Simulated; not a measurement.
**C3H4O: a torsion, relaxed point by point**

Wanted for C3H4O: a torsion, relaxed point by point.

Computed with an electronic-structure code (the levels named in each step, unless a step's input says otherwise).

**The experiment to reproduce.**

“Discovery of CH3CHCO in TMC-1 with the QUIJOTE line survey”, 2023, arxiv:2302.08825 reports, for the gas of C3H4O: rotational constant 38586.9 ± 0.11 MHz.

NIST CCCBDB Release 22 (SRD 101), experimental dipoles reports, for the gas of C3H4O: dipole moment 1.79 D.

The runs below are set against these values where they give the same quantity.

### 1 The starting structure

Bond lengths: C1–C2 1.505 Å, C2–C3 1.292 Å, C3–O4 1.166 Å, C1–H5 1.086 Å, C1–H6 1.086 Å, C1–H7 1.093 Å, C2–H8 1.078 Å. Angles: C1–C2–C3 124.5°, C1–C2–H8 117.4°, C3–C2–H8 118.1°, C2–C1–H5 110.7°, C2–C1–H6 110.3°, C2–C1–H7 110.1°, H5–C1–H6 108.8°, H5–C1–H7 108.7°, H6–C1–H7 108.2°, C2–C3–O4 179.5°.

As a file:

```xyz
8

C    -1.7864   -0.3681   -0.0493
C    -0.5799    0.4601    0.3026
C     0.6380    0.1353    0.0194
O     1.7403   -0.1497   -0.2313
H    -1.4909   -1.2712   -0.5755
H    -2.4623    0.2004   -0.6808
H    -2.3246   -0.6525    0.8587
H    -0.7504    1.3861    0.8278
```

### 2 A rough first relaxation, PBE-D4/def2-SVP

This run stands in another session on the same molecule. It ended at:

```xyz
8

C    -1.7950   -0.3696   -0.0467
C    -0.5887    0.4686    0.3099
C     0.6642    0.1420    0.0207
O     1.7774   -0.1480   -0.2361
H    -1.5063   -1.2936   -0.5839
H    -2.4966    0.1910   -0.7006
H    -2.3577   -0.6738    0.8615
H    -0.7134    1.4238    0.8469
```

### 3 Relaxation, PBE0-D4/def2-TZVPP

This run stands in another session on the same molecule. It ended at:

```xyz
8

C    -1.7850   -0.3671   -0.0462
C    -0.5928    0.4728    0.3130
C     0.6379    0.1403    0.0216
O     1.7291   -0.1563   -0.2378
H    -1.4865   -1.2733   -0.5730
H    -2.4719    0.1821   -0.6944
H    -2.3366   -0.6692    0.8470
H    -0.7104    1.4111    0.8414
```

### 4 Turn 0°, PBE0-D4/def2-TZVP

The input, input.yaml:

```yaml
crystal:
  periodic: [false, false, false]
  atoms:
    - { symbol: C, position_ang: [-1.78495033, -0.36709597, -0.04626906] }
    - { symbol: C, position_ang: [-0.59269219, 0.47271748, 0.31293537] }
    - { symbol: C, position_ang: [0.63801178, 0.14030202, 0.02156812] }
    - { symbol: O, position_ang: [1.72920331, -0.15658676, -0.23796997] }
    - { symbol: H, position_ang: [-1.48597413, -1.27378156, -0.57330645] }
    - { symbol: H, position_ang: [-2.47214747, 0.18268257, -0.69476703] }
    - { symbol: H, position_ang: [-2.33678646, -0.66927547, 0.8477174] }
    - { symbol: H, position_ang: [-0.71094451, 1.4114777, 0.84165161] }
basis:
  gaussian: { orbitals: def2-TZVP }
hamiltonian:
  xc: pbe0
  dispersion: d4
output:
  forces: true
```

On the command line:

```console
$ dft run input.yaml --threads 4 --pin off --max-ram 10240MiB --backend cpu --events-out ev --progress --plain --runs-dir out
```

Output (excerpt; [...] marks lines left out):

```text
Warning: RAYON_NUM_THREADS=4 ignored (pool sized by the plan → 4); use --threads N
[...]
Functional definition: PBE0
[...]
867 factors; their error is unknown
[...]
mean field -5218.21426087 eV, -191.7658370542 hartree, gradient 2.1e-5 eV, S^2 0.000000; 0 other end points of the search recorded, 0 dependent functions left out
[...]
reference -5218.21428580 eV, -191.7658379704 hartree; 15, 15 occupied and 133, 133 virtual orbitals, 867 factors
Total energy: -5218.30550920 eV, -191.7691903685 hartree
Atom 0 at    -1.784950    -0.367096    -0.046269 Å, force     0.001386    -0.000715    -0.000612 eV/Å
Atom 1 at    -0.592692     0.472717     0.312935 Å, force    -0.000071     0.001178     0.000727 eV/Å
Atom 2 at     0.638012     0.140302     0.021568 Å, force    -0.001851    -0.001150    -0.000501 eV/Å
Atom 3 at     1.729203    -0.156587    -0.237970 Å, force     0.000184     0.000100     0.000032 eV/Å
Atom 4 at    -1.485974    -1.273782    -0.573306 Å, force    -0.000372     0.000361     0.000285 eV/Å
Atom 5 at    -2.472147     0.182683    -0.694767 Å, force     0.000524    -0.000201     0.000505 eV/Å
Atom 6 at    -2.336786    -0.669275     0.847717 Å, force     0.000438     0.000348    -0.000499 eV/Å
Atom 7 at    -0.710945     1.411478     0.841652 Å, force    -0.000239     0.000079     0.000064 eV/Å
Dipole moment:    -0.372880     0.061853     0.066832 e Å
```

It took 1.8 s on 4 threads of Arm Neoverse N1, shared host; peak memory 0.24 GiB.

The dihedral of atoms 3, 2, 1, 5 is held, and an outer optimiser relaxed the rest on the program's forces (PBE0-D4/def2-TZVP); its steps aren't shown.

### 5 Turn 20°, PBE0-D4/def2-TZVP

The input, input.yaml:

```yaml
crystal:
  periodic: [false, false, false]
  atoms:
    - { symbol: C, position_ang: [-1.78455065, -0.36744131, -0.05205319] }
    - { symbol: C, position_ang: [-0.59124276, 0.46561743, 0.32296301] }
    - { symbol: C, position_ang: [0.64038224, 0.1376781, 0.02932151] }
    - { symbol: O, position_ang: [1.73345837, -0.16183618, -0.21853134] }
    - { symbol: H, position_ang: [-1.49942824, -1.39816142, -0.26612331] }
    - { symbol: H, position_ang: [-2.30493254, 0.03360708, -0.92623637] }
    - { symbol: H, position_ang: [-2.49626621, -0.39711908, 0.77589096] }
    - { symbol: H, position_ang: [-0.71366654, 1.42843525, 0.80542247] }
basis:
  gaussian: { orbitals: def2-TZVP }
hamiltonian:
  xc: pbe0
  dispersion: d4
output:
  forces: true
```

On the command line:

```console
$ dft run input.yaml --threads 4 --pin off --max-ram 10240MiB --backend cpu --events-out ev --progress --plain --runs-dir out
```

Output (excerpt; [...] marks lines left out):

```text
Warning: RAYON_NUM_THREADS=4 ignored (pool sized by the plan → 4); use --threads N
[...]
[... 1 set-up line as earlier in the session ...]
[...]
867 factors; their error is unknown
[...]
mean field -5218.20375209 eV, -191.7654508637 hartree, gradient 2.1e-5 eV, S^2 0.000000; 0 other end points of the search recorded, 0 dependent functions left out
[...]
reference -5218.20377686 eV, -191.7654517740 hartree; 15, 15 occupied and 133, 133 virtual orbitals, 867 factors
[...]
Atom 3 at     1.733458    -0.161836    -0.218531 Å, force     0.000281    -0.000437     0.000493 eV/Å
Atom 4 at    -1.499428    -1.398161    -0.266123 Å, force     0.007492     0.013659    -0.056308 eV/Å
Atom 5 at    -2.304933     0.033607    -0.926236 Å, force    -0.000365    -0.000926    -0.001300 eV/Å
Atom 6 at    -2.496266    -0.397119     0.775891 Å, force     0.000473     0.000939    -0.000890 eV/Å
Atom 7 at    -0.713667     1.428435     0.805422 Å, force     0.000300    -0.000219    -0.000473 eV/Å
Dipole moment:    -0.373526     0.067271     0.054564 e Å
```

Wall time 1.8 s (4 threads of Arm Neoverse N1, shared host); peak memory 0.24 GiB.

### 6 Turn 40°, PBE0-D4/def2-TZVP

The input, input.yaml:

```yaml
crystal:
  periodic: [false, false, false]
  atoms:
    - { symbol: C, position_ang: [-1.78495564, -0.37082173, -0.05655716] }
    - { symbol: C, position_ang: [-0.58954184, 0.46140755, 0.32354716] }
    - { symbol: C, position_ang: [0.64482421, 0.13867336, 0.03383955] }
    - { symbol: O, position_ang: [1.74048987, -0.15661497, -0.20664958] }
    - { symbol: H, position_ang: [-1.59192514, -1.43791513, 0.06491082] }
    - { symbol: H, position_ang: [-2.11128142, -0.19106399, -1.08443897] }
    - { symbol: H, position_ang: [-2.6181816, -0.12400667, 0.60271901] }
    - { symbol: H, position_ang: [-0.71210448, 1.43148745, 0.79071533] }
basis:
  gaussian: { orbitals: def2-TZVP }
hamiltonian:
  xc: pbe0
  dispersion: d4
output:
  forces: true
```

On the command line:

```console
$ dft run input.yaml --threads 4 --pin off --max-ram 10240MiB --backend cpu --events-out ev --progress --plain --runs-dir out
```

Output (excerpt; [...] marks lines left out):

```text
Warning: RAYON_NUM_THREADS=4 ignored (pool sized by the plan → 4); use --threads N
[...]
[... 1 set-up line as earlier in the session ...]
[...]
867 factors; their error is unknown
[...]
mean field -5218.17906909 eV, -191.7645437801 hartree, gradient 2.0e-5 eV, S^2 0.000000; 0 other end points of the search recorded, 0 dependent functions left out
[...]
reference -5218.17909387 eV, -191.7645446910 hartree; 15, 15 occupied and 133, 133 virtual orbitals, 867 factors
[...]
Atom 3 at     1.740490    -0.156615    -0.206650 Å, force     0.000204    -0.000299     0.000226 eV/Å
Atom 4 at    -1.591925    -1.437915     0.064911 Å, force     0.023994    -0.003894    -0.069685 eV/Å
Atom 5 at    -2.111281    -0.191064    -1.084439 Å, force    -0.000175    -0.000595    -0.000302 eV/Å
Atom 6 at    -2.618182    -0.124007     0.602719 Å, force     0.000634     0.000406    -0.000393 eV/Å
Atom 7 at    -0.712104     1.431487     0.790715 Å, force    -0.000065     0.000099     0.000057 eV/Å
Dipole moment:    -0.373902     0.068160     0.049836 e Å
```

It took 1.8 s on 4 threads of Arm Neoverse N1, shared host; peak memory 0.24 GiB.

### 7 Turn 60°, PBE0-D4/def2-TZVP

The input, input.yaml:

```yaml
crystal:
  periodic: [false, false, false]
  atoms:
    - { symbol: C, position_ang: [-1.78675016, -0.37168659, -0.05743402] }
    - { symbol: C, position_ang: [-0.58986737, 0.46860384, 0.30770407] }
    - { symbol: C, position_ang: [0.64637981, 0.14325937, 0.02916159] }
    - { symbol: O, position_ang: [1.7423875, -0.14598134, -0.21682835] }
    - { symbol: H, position_ang: [-1.74997276, -1.36570178, 0.39400672] }
    - { symbol: H, position_ang: [-1.89744888, -0.49191742, -1.13764473] }
    - { symbol: H, position_ang: [-2.68815978, 0.11819204, 0.30962417] }
    - { symbol: H, position_ang: [-0.70624576, 1.411876, 0.82758266] }
basis:
  gaussian: { orbitals: def2-TZVP }
hamiltonian:
  xc: pbe0
  dispersion: d4
output:
  forces: true
```

On the command line:

```console
$ dft run input.yaml --threads 4 --pin off --max-ram 10240MiB --backend cpu --events-out ev --progress --plain --runs-dir out
```

Output (excerpt; [...] marks lines left out):

```text
Warning: RAYON_NUM_THREADS=4 ignored (pool sized by the plan → 4); use --threads N
[...]
[... 1 set-up line as earlier in the session ...]
[...]
867 factors; their error is unknown
[...]
mean field -5218.16257313 eV, -191.7639375650 hartree, gradient 1.7e-5 eV, S^2 0.000000; 0 other end points of the search recorded, 0 dependent functions left out
[...]
reference -5218.16259778 eV, -191.7639384707 hartree; 15, 15 occupied and 133, 133 virtual orbitals, 867 factors
[...]
Atom 3 at     1.742387    -0.145981    -0.216828 Å, force     0.000713    -0.000866     0.000090 eV/Å
Atom 4 at    -1.749973    -1.365702     0.394007 Å, force     0.002896    -0.003045    -0.005271 eV/Å
Atom 5 at    -1.897449    -0.491917    -1.137645 Å, force     0.000318    -0.001081     0.000081 eV/Å
Atom 6 at    -2.688160     0.118192     0.309624 Å, force     0.000693    -0.000245     0.000087 eV/Å
Atom 7 at    -0.706246     1.411876     0.827583 Å, force    -0.000684    -0.000086    -0.000071 eV/Å
Dipole moment:    -0.373771     0.061691     0.062492 e Å
```

Wall time 1.8 s (4 threads of Arm Neoverse N1, shared host); peak memory 0.24 GiB.

### 8 Turn 80°, PBE0-D4/def2-TZVP

The input, input.yaml:

```yaml
crystal:
  periodic: [false, false, false]
  atoms:
    - { symbol: C, position_ang: [-1.7888868, -0.36428001, -0.05673859] }
    - { symbol: C, position_ang: [-0.59281494, 0.48074381, 0.29315996] }
    - { symbol: C, position_ang: [0.64194949, 0.14545872, 0.02033908] }
    - { symbol: O, position_ang: [1.73541679, -0.14382242, -0.23703323] }
    - { symbol: H, position_ang: [-1.94446087, -1.18019961, 0.65454221] }
    - { symbol: H, position_ang: [-1.69301851, -0.80695041, -1.04999908] }
    - { symbol: H, position_ang: [-2.68502479, 0.25613594, -0.06303758] }
    - { symbol: H, position_ang: [-0.70264047, 1.38707296, 0.87699869] }
basis:
  gaussian: { orbitals: def2-TZVP }
hamiltonian:
  xc: pbe0
  dispersion: d4
output:
  forces: true
```

On the command line:

```console
$ dft run input.yaml --threads 4 --pin off --max-ram 10240MiB --backend cpu --events-out ev --progress --plain --runs-dir out
```

Output (excerpt; [...] marks lines left out):

```text
Warning: RAYON_NUM_THREADS=4 ignored (pool sized by the plan → 4); use --threads N
[...]
[... 1 set-up line as earlier in the session ...]
[...]
867 factors; their error is unknown
[...]
mean field -5218.17674175 eV, -191.7644582522 hartree, gradient 1.9e-5 eV, S^2 0.000000; 0 other end points of the search recorded, 0 dependent functions left out
[...]
reference -5218.17676654 eV, -191.7644591632 hartree; 15, 15 occupied and 133, 133 virtual orbitals, 867 factors
[...]
Atom 3 at     1.735417    -0.143822    -0.237033 Å, force     0.000137     0.001478    -0.000493 eV/Å
Atom 4 at    -1.944461    -1.180200     0.654542 Å, force    -0.044277     0.044374     0.041914 eV/Å
Atom 5 at    -1.693019    -0.806950    -1.049999 Å, force    -0.000069     0.001414     0.000646 eV/Å
Atom 6 at    -2.685025     0.256136    -0.063038 Å, force    -0.000842    -0.000054     0.000629 eV/Å
Atom 7 at    -0.702640     1.387073     0.876999 Å, force     0.000822     0.000091     0.000074 eV/Å
Dipole moment:    -0.370911     0.052687     0.077519 e Å
```

Wall time 1.8 s (4 threads of Arm Neoverse N1, shared host); peak memory 0.24 GiB.

### 9 Turn 100°, PBE0-D4/def2-TZVP

The input, input.yaml:

```yaml
crystal:
  periodic: [false, false, false]
  atoms:
    - { symbol: C, position_ang: [-1.78790072, -0.35929348, -0.05806892] }
    - { symbol: C, position_ang: [-0.59411887, 0.4814144, 0.29831767] }
    - { symbol: C, position_ang: [0.63803574, 0.14226589, 0.02007218] }
    - { symbol: O, position_ang: [1.72947376, -0.1517235, -0.24126084] }
    - { symbol: H, position_ang: [-2.14826391, -0.93750939, 0.79765269] }
    - { symbol: H, position_ang: [-1.55023496, -1.06596448, -0.85450395] }
    - { symbol: H, position_ang: [-2.60528468, 0.27136583, -0.412576] }
    - { symbol: H, position_ang: [-0.70567197, 1.3896499, 0.87929696] }
basis:
  gaussian: { orbitals: def2-TZVP }
hamiltonian:
  xc: pbe0
  dispersion: d4
output:
  forces: true
```

On the command line:

```console
$ dft run input.yaml --threads 4 --pin off --max-ram 10240MiB --backend cpu --events-out ev --progress --plain --runs-dir out
```

Output (excerpt; [...] marks lines left out):

```text
Warning: RAYON_NUM_THREADS=4 ignored (pool sized by the plan → 4); use --threads N
[...]
[... 1 set-up line as earlier in the session ...]
[...]
867 factors; their error is unknown
[...]
mean field -5218.20282919 eV, -191.7654169478 hartree, gradient 2.1e-5 eV, S^2 0.000000; 0 other end points of the search recorded, 0 dependent functions left out
[...]
reference -5218.20285396 eV, -191.7654178580 hartree; 15, 15 occupied and 133, 133 virtual orbitals, 867 factors
[...]
Atom 3 at     1.729474    -0.151724    -0.241261 Å, force    -0.000239    -0.000840     0.000743 eV/Å
Atom 4 at    -2.148264    -0.937509     0.797653 Å, force    -0.037414     0.046274     0.015445 eV/Å
Atom 5 at    -1.550235    -1.065964    -0.854504 Å, force    -0.000260     0.000191    -0.000161 eV/Å
Atom 6 at    -2.605285     0.271366    -0.412576 Å, force    -0.000137     0.000133     0.000178 eV/Å
Atom 7 at    -0.705672     1.389650     0.879297 Å, force    -0.000424     0.000402    -0.001133 eV/Å
Dipole moment:    -0.370800     0.054445     0.076870 e Å
```

It took 1.8 s on 4 threads of Arm Neoverse N1, shared host; peak memory 0.24 GiB.

### 10 Turn 0°, wB97M-V/def2-TZVPP

The input, input.yaml:

```yaml
crystal:
  periodic: [false, false, false]
  atoms:
    - { symbol: C, position_ang: [-1.78495033, -0.36709597, -0.04626906] }
    - { symbol: C, position_ang: [-0.59269219, 0.47271748, 0.31293537] }
    - { symbol: C, position_ang: [0.63801178, 0.14030202, 0.02156812] }
    - { symbol: O, position_ang: [1.72920331, -0.15658676, -0.23796997] }
    - { symbol: H, position_ang: [-1.48597413, -1.27378156, -0.57330645] }
    - { symbol: H, position_ang: [-2.47214747, 0.18268257, -0.69476703] }
    - { symbol: H, position_ang: [-2.33678646, -0.66927547, 0.8477174] }
    - { symbol: H, position_ang: [-0.71094451, 1.4114777, 0.84165161] }
basis:
  gaussian: { orbitals: def2-TZVPP }
hamiltonian:
  xc: { name: wB97M-V }
```

On the command line:

```console
$ dft run input.yaml --threads 4 --pin off --max-ram 10240MiB --backend cpu --events-out ev --progress --plain --runs-dir out
```

Output (excerpt; [...] marks lines left out):

```text
Warning: RAYON_NUM_THREADS=4 ignored (pool sized by the plan → 4); use --threads N
[...]
Functional definition: wB97M-V
[...]
  gx(w, u) = 1 - cx + cx01*u + cx10*w
  gss(w, u) = css00 + css04*u^4 + css10*w + css20*w^2 + css43*w^4*u^3
  gos(w, u) = cos00 + cos10*w + (cos20 + cos21*u)*w^2 + (cos60 + cos61*u)*w^6
[...]
      + integral(e_c_pw_mod_opposite_spin*gos(b97_w_opposite, b97_u_opposite)) + vv10(b, c)
927 factors; their error is unknown
228 factors; integrals over basis functions are off by at most 1.1e-5 eV
[...]
mean field -5222.28124365 eV, -191.9152959146 hartree, gradient 4.2e-5 eV, S^2 0.000000; 0 other end points of the search recorded, 0 dependent functions left out
reference -5222.28128296 eV, -191.9152973593 hartree; 15, 15 occupied and 165, 165 virtual orbitals, 927 factors
Total energy: -5222.28128296 eV, -191.9152973593 hartree
```

Wall time 5.8 s (4 threads of Arm Neoverse N1, shared host); peak memory 0.41 GiB.

### 11 Turn 20°, wB97M-V/def2-TZVPP

The input, input.yaml:

```yaml
crystal:
  periodic: [false, false, false]
  atoms:
    - { symbol: C, position_ang: [-1.78455065, -0.36744131, -0.05205319] }
    - { symbol: C, position_ang: [-0.59124276, 0.46561743, 0.32296301] }
    - { symbol: C, position_ang: [0.64038224, 0.1376781, 0.02932151] }
    - { symbol: O, position_ang: [1.73345837, -0.16183618, -0.21853134] }
    - { symbol: H, position_ang: [-1.49942824, -1.39816142, -0.26612331] }
    - { symbol: H, position_ang: [-2.30493254, 0.03360708, -0.92623637] }
    - { symbol: H, position_ang: [-2.49626621, -0.39711908, 0.77589096] }
    - { symbol: H, position_ang: [-0.71366654, 1.42843525, 0.80542247] }
basis:
  gaussian: { orbitals: def2-TZVPP }
hamiltonian:
  xc: { name: wB97M-V }
```

On the command line:

```console
$ dft run input.yaml --threads 4 --pin off --max-ram 10240MiB --backend cpu --events-out ev --progress --plain --runs-dir out
```

Output (excerpt; [...] marks lines left out):

```text
Warning: RAYON_NUM_THREADS=4 ignored (pool sized by the plan → 4); use --threads N
[...]
[... 1 set-up line as earlier in the session ...]
[...]
  gx(w, u) = 1 - cx + cx01*u + cx10*w
  gss(w, u) = css00 + css04*u^4 + css10*w + css20*w^2 + css43*w^4*u^3
  gos(w, u) = cos00 + cos10*w + (cos20 + cos21*u)*w^2 + (cos60 + cos61*u)*w^6
[...]
      + integral(e_c_pw_mod_opposite_spin*gos(b97_w_opposite, b97_u_opposite)) + vv10(b, c)
927 factors; their error is unknown
228 factors; integrals over basis functions are off by at most 1.1e-5 eV
[...]
mean field -5222.27125988 eV, -191.9149290181 hartree, gradient 8.0e-5 eV, S^2 0.000000; 0 other end points of the search recorded, 0 dependent functions left out
reference -5222.27129917 eV, -191.9149304618 hartree; 15, 15 occupied and 165, 165 virtual orbitals, 927 factors
Total energy: -5222.27129917 eV, -191.9149304618 hartree
```

Run time: 5.6 s. Hardware: 4 threads of Arm Neoverse N1, shared host; peak memory 0.42 GiB.

### 12 Turn 40°, wB97M-V/def2-TZVPP

The input, input.yaml:

```yaml
crystal:
  periodic: [false, false, false]
  atoms:
    - { symbol: C, position_ang: [-1.78495564, -0.37082173, -0.05655716] }
    - { symbol: C, position_ang: [-0.58954184, 0.46140755, 0.32354716] }
    - { symbol: C, position_ang: [0.64482421, 0.13867336, 0.03383955] }
    - { symbol: O, position_ang: [1.74048987, -0.15661497, -0.20664958] }
    - { symbol: H, position_ang: [-1.59192514, -1.43791513, 0.06491082] }
    - { symbol: H, position_ang: [-2.11128142, -0.19106399, -1.08443897] }
    - { symbol: H, position_ang: [-2.6181816, -0.12400667, 0.60271901] }
    - { symbol: H, position_ang: [-0.71210448, 1.43148745, 0.79071533] }
basis:
  gaussian: { orbitals: def2-TZVPP }
hamiltonian:
  xc: { name: wB97M-V }
```

On the command line:

```console
$ dft run input.yaml --threads 4 --pin off --max-ram 10240MiB --backend cpu --events-out ev --progress --plain --runs-dir out
```

Output (excerpt; [...] marks lines left out):

```text
Warning: RAYON_NUM_THREADS=4 ignored (pool sized by the plan → 4); use --threads N
[...]
[... 1 set-up line as earlier in the session ...]
[...]
  gx(w, u) = 1 - cx + cx01*u + cx10*w
  gss(w, u) = css00 + css04*u^4 + css10*w + css20*w^2 + css43*w^4*u^3
  gos(w, u) = cos00 + cos10*w + (cos20 + cos21*u)*w^2 + (cos60 + cos61*u)*w^6
[...]
      + integral(e_c_pw_mod_opposite_spin*gos(b97_w_opposite, b97_u_opposite)) + vv10(b, c)
927 factors; their error is unknown
228 factors; integrals over basis functions are off by at most 1.2e-5 eV
[...]
mean field -5222.24779248 eV, -191.9140666071 hartree, gradient 8.8e-5 eV, S^2 0.000000; 0 other end points of the search recorded, 0 dependent functions left out
reference -5222.24783159 eV, -191.9140680442 hartree; 15, 15 occupied and 165, 165 virtual orbitals, 927 factors
Total energy: -5222.24783159 eV, -191.9140680442 hartree
```

Run time: 5.7 s. Hardware: 4 threads of Arm Neoverse N1, shared host; peak memory 0.41 GiB.

### 13 Turn 60°, wB97M-V/def2-TZVPP

The input, input.yaml:

```yaml
crystal:
  periodic: [false, false, false]
  atoms:
    - { symbol: C, position_ang: [-1.78675016, -0.37168659, -0.05743402] }
    - { symbol: C, position_ang: [-0.58986737, 0.46860384, 0.30770407] }
    - { symbol: C, position_ang: [0.64637981, 0.14325937, 0.02916159] }
    - { symbol: O, position_ang: [1.7423875, -0.14598134, -0.21682835] }
    - { symbol: H, position_ang: [-1.74997276, -1.36570178, 0.39400672] }
    - { symbol: H, position_ang: [-1.89744888, -0.49191742, -1.13764473] }
    - { symbol: H, position_ang: [-2.68815978, 0.11819204, 0.30962417] }
    - { symbol: H, position_ang: [-0.70624576, 1.411876, 0.82758266] }
basis:
  gaussian: { orbitals: def2-TZVPP }
hamiltonian:
  xc: { name: wB97M-V }
```

On the command line:

```console
$ dft run input.yaml --threads 4 --pin off --max-ram 10240MiB --backend cpu --events-out ev --progress --plain --runs-dir out
```

Output (excerpt; [...] marks lines left out):

```text
Warning: RAYON_NUM_THREADS=4 ignored (pool sized by the plan → 4); use --threads N
[...]
[... 1 set-up line as earlier in the session ...]
[...]
  gx(w, u) = 1 - cx + cx01*u + cx10*w
  gss(w, u) = css00 + css04*u^4 + css10*w + css20*w^2 + css43*w^4*u^3
  gos(w, u) = cos00 + cos10*w + (cos20 + cos21*u)*w^2 + (cos60 + cos61*u)*w^6
[...]
      + integral(e_c_pw_mod_opposite_spin*gos(b97_w_opposite, b97_u_opposite)) + vv10(b, c)
927 factors; their error is unknown
228 factors; integrals over basis functions are off by at most 1.2e-5 eV
[...]
mean field -5222.23227040 eV, -191.9134961809 hartree, gradient 2.3e-5 eV, S^2 0.000000; 0 other end points of the search recorded, 0 dependent functions left out
reference -5222.23230947 eV, -191.9134976168 hartree; 15, 15 occupied and 165, 165 virtual orbitals, 927 factors
Total energy: -5222.23230947 eV, -191.9134976168 hartree
```

Run time: 5.7 s. Hardware: 4 threads of Arm Neoverse N1, shared host; peak memory 0.41 GiB.

(Part 1 of 3 ends here.)
